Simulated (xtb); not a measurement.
xtb input (GFN2-xTB):

```bash
xtb mol.xyz --gfn 2 --sp --chrg 0 --uhf 0
```
mol.xyz:
```
2

F     -0.00000000    -0.00000000    -1.07291806
Cl     0.00000000     0.00000000     0.56801544
```

Output:

```
           -------------------------------------------------
          |                Calculation Setup                |
           -------------------------------------------------

           -------------------------------------------------
          |                 G F N 2 - x T B                 |
           -------------------------------------------------

        Reference                      10.1021/acs.jctc.8b01176
      * Hamiltonian:
        H0-scaling (s, p, d)           1.850000    2.230000    2.230000
        zeta-weighting                 0.500000
      * Dispersion:
        s8                             2.700000
        a1                             0.520000
        a2                             5.000000
        s9                             5.000000
      * Repulsion:
        kExp                           1.500000    1.000000
        rExp                           1.000000
      * Coulomb:
        alpha                          2.000000
        third order                    shell-resolved
        anisotropic                    true
        a3                             3.000000
        a5                             4.000000
        cn-shift                       1.200000
        cn-exp                         4.000000
        max-rad                        5.000000

          ...................................................
          :                      SETUP                      :
          :.................................................:
          :  # basis functions                  14          :
          :  # atomic orbitals                  13          :
          :  # shells                            5          :
          :  # electrons                        14          :
          :  max. iterations                   250          :
          :  Hamiltonian                  GFN2-xTB          :
          :  restarted?                      false          :
          :  GBSA solvation                  false          :
          :  PC potential                    false          :
          :  electronic temp.          300.0000000     K    :
          :  accuracy                    1.0000000          :
          :  -> integral cutoff          0.2500000E+02      :
          :  -> integral neglect         0.1000000E-07      :
          :  -> SCF convergence          0.1000000E-05 Eh   :
          :  -> wf. convergence          0.1000000E-03 e    :
          :  Broyden damping             0.4000000          :
          :  net charge                          0          :
          :  unpaired electrons                  0          :
          ...................................................

 iter      E             dE          RMSdq      gap      omega  full diag
   1     -9.2115991 -0.921160E+01  0.124E+01    4.15       0.0  T
   2     -9.2185746 -0.697558E-02  0.578E+00    4.22       1.0  T
   3     -9.2188381 -0.263433E-03  0.135E+00    4.19       1.0  T
   4     -9.2188944 -0.562788E-04  0.165E-01    4.17       1.0  T
   5     -9.2189077 -0.132947E-04  0.876E-02    4.18       1.0  T
   6     -9.2189127 -0.500974E-05  0.710E-02    4.18       1.0  T
   7     -9.2189192 -0.653908E-05  0.273E-03    4.20      25.9  T
   8     -9.2189192 -0.849990E-09  0.115E-03    4.20      61.6  T
   9     -9.2189192 -0.262101E-10  0.145E-05    4.20    4877.2  T
  10     -9.2189192 -0.113687E-12  0.520E-06    4.20   13599.4  T

   *** convergence criteria satisfied after 10 iterations ***

         #    Occupation            Energy/Eh            Energy/eV
      -------------------------------------------------------------
         1        2.0000           -1.0952252             -29.8026
         2        2.0000           -0.8281398             -22.5348
         3        2.0000           -0.5818893             -15.8340
         4        2.0000           -0.5517262             -15.0132
         5        2.0000           -0.5517262             -15.0132
         6        2.0000           -0.4677983             -12.7294
         7        2.0000           -0.4677983             -12.7294 (HOMO)
         8                         -0.3134550              -8.5295 (LUMO)
         9                         -0.0352957              -0.9604
        10                         -0.0352957              -0.9604
        11                         -0.0283597              -0.7717
        12                         -0.0283597              -0.7717
        13                          0.0989630               2.6929
      -------------------------------------------------------------
                  HL-Gap            0.1543433 Eh            4.1999 eV
             Fermi-level           -0.3906267 Eh          -10.6295 eV

 SCC (total)                   0 d,  0 h,  0 min,  0.007 sec
 SCC setup                      ...        0 min,  0.000 sec (  2.141%)
 Dispersion                     ...        0 min,  0.000 sec (  0.343%)
 classical contributions        ...        0 min,  0.000 sec (  0.230%)
 integral evaluation            ...        0 min,  0.005 sec ( 63.761%)
 iterations                     ...        0 min,  0.002 sec ( 24.466%)
 molecular gradient             ...        0 min,  0.000 sec (  6.175%)
 printout                       ...        0 min,  0.000 sec (  2.594%)

         :::::::::::::::::::::::::::::::::::::::::::::::::::::
         ::                     SUMMARY                     ::
         :::::::::::::::::::::::::::::::::::::::::::::::::::::
         :: total energy              -9.218007229960 Eh    ::
         :: gradient norm              0.024398589963 Eh/a0 ::
         :: HOMO-LUMO gap              4.199895292105 eV    ::
         ::.................................................::
         :: SCC energy                -9.218919201776 Eh    ::
         :: -> isotropic ES            0.005548748485 Eh    ::
         :: -> anisotropic ES         -0.000308690922 Eh    ::
         :: -> anisotropic XC         -0.002983098086 Eh    ::
         :: -> dispersion             -0.000330900220 Eh    ::
         :: repulsion energy           0.000911971816 Eh    ::
         :: add. restraining           0.000000000000 Eh    ::
         :: total charge               0.000000000000 e     ::
         :::::::::::::::::::::::::::::::::::::::::::::::::::::

           -------------------------------------------------
          |                Property Printout                |
           -------------------------------------------------

    * Orbital Energies and Occupations

         #    Occupation            Energy/Eh            Energy/eV
      -------------------------------------------------------------
         1        2.0000           -1.0952252             -29.8026
         2        2.0000           -0.8281398             -22.5348
         3        2.0000           -0.5818893             -15.8340
         4        2.0000           -0.5517262             -15.0132
         5        2.0000           -0.5517262             -15.0132
         6        2.0000           -0.4677983             -12.7294
         7        2.0000           -0.4677983             -12.7294 (HOMO)
         8                         -0.3134550              -8.5295 (LUMO)
         9                         -0.0352957              -0.9604
        10                         -0.0352957              -0.9604
        11                         -0.0283597              -0.7717
        12                         -0.0283597              -0.7717
        13                          0.0989630               2.6929
      -------------------------------------------------------------
                  HL-Gap            0.1543433 Eh            4.1999 eV
             Fermi-level           -0.3906267 Eh          -10.6295 eV

     #   Z          covCN         q      C6AA      α(0)
Note: The following floating-point exceptions are signalling: IEEE_UNDERFLOW_FLAG IEEE_DENORMAL
normal termination of xtb
     1   9 F        0.861    -0.152    10.743     3.872
     2  17 Cl       0.861     0.152    94.715    14.889

 Mol. C6AA /au·bohr⁶  :        167.135031
 Mol. C8AA /au·bohr⁸  :       5783.671204
 Mol. α(0) /au        :         18.760917

Wiberg/Mayer (AO) data.
largest (>0.10) Wiberg bond orders for each atom

 ---------------------------------------------------------------------------
     #   Z sym  total        # sym  WBO       # sym  WBO       # sym  WBO
 ---------------------------------------------------------------------------
     1   9 F    1.025 --     2 Cl   1.025
     2  17 Cl   1.025 --     1 F    1.025
 ---------------------------------------------------------------------------

Topologies differ in total number of bonds
Writing topology from bond orders to xtbtopo.mol

molecular dipole:
                 x           y           z       tot (Debye)
 q only:        0.000       0.000       0.470
   full:        0.000       0.000       0.650       1.653
molecular quadrupole (traceless):
                xx          xy          yy          xz          yz          zz
 q only:        0.224       0.000       0.224       0.000       0.000      -0.449
  q+dip:        0.790       0.000       0.790       0.000       0.000      -1.581
   full:        0.110       0.000       0.110       0.000       0.000      -0.221

           -------------------------------------------------
          | TOTAL ENERGY               -9.218007229960 Eh   |
          | GRADIENT NORM               0.024398589963 Eh/α |
          | HOMO-LUMO GAP               4.199895292105 eV   |
           -------------------------------------------------

------------------------------------------------------------------------
------------------------------------------------------------------------
 total:
 SCF:
```
